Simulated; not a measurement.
# SiH₂− (doublet): inputs that go wrong

3 inputs are run for SiH₂− (doublet) as typed; the log has to tell whether the result can be used and what must change.

Method: the settings change from run to run; program: unnamed code, Gaussian basis.

17 further runs of the same task are left out: 6 that didn't finish, 11 set aside as unsound or not needed.

### Step 1. The system

The geometry is a PBE0/def2-TZVPD stationary point (not a proven minimum).

3 atoms, charge -1, spin multiplicity 2.

Atoms are counted from 1 here; the program's logs count them from 0.

Bond lengths: Si1–H2 1.552 Å, Si1–H3 1.552 Å. Angles: H2–Si1–H3 91.9°.

### Step 2. Try 1

The input, in.yaml:

```yaml
crystal:
  periodic: [false, false, false]
  atoms:
    - {symbol: Si, position_ang: [0.000000, -0.072260, 0.000000]}
    - {symbol: H, position_ang: [0.000000, 1.006740, 1.115800]}
    - {symbol: H, position_ang: [0.000000, 1.006740, -1.115800]}
basis:
  gaussian: {orbitals: cc-pVDZ}
total_charge: -1
magnetization: {spin_polarized: false, initial_magnetization: 1}
correlation: {method: fic_mrcisd_q, electrons: outside_noble_gas, active_space: {window: {electrons: 3, orbitals: 2}, states: [{multiplicity: 2, weights: [0.5, 1, 1]}]}}
```

The run is started by

```sh
$ dft run in.yaml --threads 1 --pin off --events-out ev --progress --plain --max-ram 2393MiB
```

Standard output:

```text
Functional definition: HF
  name "HF"
  cite "Fock, Z. Phys. 61, 126 (1930) doi:10.1007/BF01340294"
  parent pbe
  exchange = exact_x
  correlation = 0
515 factors; integrals over basis functions are off by at most 1.7e-7 eV
mean field evaluation 1: about -7891.5265 eV, gradient 8.5e0 eV
mean field evaluation 2: about -7891.5278 eV, gradient 8.5e0 eV
mean field evaluation 4: about -7891.9911 eV, gradient 6.3e-1 eV
mean field evaluation 8: about -7891.9943 eV, gradient 1.3e-4 eV
mean field -7891.99432569 eV, -290.0254420833 hartree, gradient 1.5e-6 eV, S^2 0.750000; 0 other end points of the search recorded, 0 dependent functions left out
reference -7891.99432569 eV, -290.0254420833 hartree; 9, 8 occupied and 19, 20 virtual orbitals, 515 factors
Error: 3 states are sought, and the space of determinants holds 2 states of this symmetry and spin
```

Run time: 0.18 s. Hardware: 1 thread of Arm Neoverse V2, shared host.

What is wrong: The run stopped with an error. It says: «3 states are sought, and the space of determinants holds 2 states of this symmetry and spin». Cure: ask for fewer states or enlarge the space.

### Step 3. Try 2

The input, in.yaml:

```yaml
crystal:
  periodic: [false, false, false]
  atoms:
    - {symbol: Si, position_ang: [0.000000, -0.072260, 0.000000]}
    - {symbol: H, position_ang: [0.000000, 1.006740, 1.115800]}
    - {symbol: H, position_ang: [0.000000, 1.006740, -1.115800]}
basis:
  gaussian: {orbitals: "6-31G*"}
total_charge: -1
magnetization: {spin_polarized: false, initial_magnetization: 1}
correlation: {method: sc_nevpt2, electrons: outside_noble_gas, active_space: {window: {electrons: 1, orbitals: 2}}}
output: {forces: true}
```

The command is unchanged.

Standard output:

```text
Functional definition: HF
  name "HF"
  cite "Fock, Z. Phys. 61, 126 (1930) doi:10.1007/BF01340294"
  parent pbe
  exchange = exact_x
  correlation = 0
229 factors; integrals over basis functions are off by at most 7.2e-4 eV
mean field evaluation 1: about -7891.0349 eV, gradient 8.5e0 eV
mean field evaluation 2: about -7891.0441 eV, gradient 8.6e0 eV
mean field evaluation 4: about -7891.5188 eV, gradient 6.6e-1 eV
mean field evaluation 8: about -7891.5224 eV, gradient 2.3e-2 eV
mean field -7891.52238830 eV, -290.0080987041 hartree, gradient 1.0e-6 eV, S^2 0.750000; 0 other end points of the search recorded, 0 dependent functions left out
reference -7891.52238830 eV, -290.0080987041 hartree; 9, 8 occupied and 14, 15 virtual orbitals, 229 factors
state -7891.52238830 eV, -290.0080987041 hartree
state -7891.52238830 eV, -290.0080987041 hartree; corrected -7893.55966477 eV, -290.0829672334 hartree
WARN: 1 active orbitals are nearly empty or full. The corrections depend on them more than the energy does, and are more stable in an active space without them
the calculation of the forces begins
Error: an active orbital is full or empty, and SC-NEVPT2 has no forces then: leave it out of the active space
```

It took 0.15 s on 1 thread of Arm Neoverse V2, shared host.

**Diagnosis.** The run stopped with an error. It says: «an active orbital is full or empty, and SC-NEVPT2 has no forces then: leave it out of the active space». Cure: drop the forces, or choose an active space whose orbitals are all partly filled.

### Step 4. Try 3

The input, in.yaml:

```yaml
crystal:
  periodic: [false, false, false]
  atoms:
    - {symbol: Si, position_ang: [0.000000, -0.072260, 0.000000]}
    - {symbol: H, position_ang: [0.000000, 1.006740, 1.115800]}
    - {symbol: H, position_ang: [0.000000, 1.006740, -1.115800]}
basis:
  gaussian: {orbitals: "6-31G*"}
total_charge: -1
correlation: {active_space: {window: {electrons: 3, orbitals: 3}}}
magnetization: {spin_polarized: true, initial_magnetization: 1}
```

The command is unchanged.

Standard output:

```text
Error: invalid value for `correlation.active_space`: it starts from restricted Hartree–Fock orbitals; set hamiltonian.xc: hf without magnetization.spin_polarized
```

It took 0.03 s on 1 thread of Arm Neoverse V2, shared host.

Diagnosis: The run was refused. An active space is asked on unrestricted orbitals. Cure: drop spin_polarized: true.

### Step 5. Summary

```
try                  level                ended                                                                                                   cause    time
  1  MRCISD+Q(3,2)/cc-pVDZ  stopped by an error             3 states are sought, and the space of determinants holds 2 states of this symmetry and spin  0.18 s
  2     NEVPT2(1,2)/6-31G*  stopped by an error  an active orbital is full or empty, and SC-NEVPT2 has no forces then: leave it out of the active space  0.15 s
  3     CASSCF(3,3)/6-31G*              refused                                                       an active space is asked on unrestricted orbitals  0.03 s
```

2 stopped by an error, 1 refused.
